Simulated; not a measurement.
Q: Nb (bcc (W type), Im-3m) is relaxed with the unnamed program at the r²SCAN+D4 level (PAW). What lattice parameters of the conventional cell result?

A: a = 3.297 Å.

Measured, for comparison: a (Å) 3.294 [static lattice; 0 K; as given in Daniel Mejia-Rodriguez, S. B. Trickey, Physical review. B. (2018), arXiv:1807.09216] against 3.297. The calculation is for a static lattice.

The cell was relaxed with r²SCAN+D4 under the symmetry of its start. The run is not spin-polarised. The pairwise dispersion correction was not fitted to metals.

Potentials: the later of the program's two PAW sets.
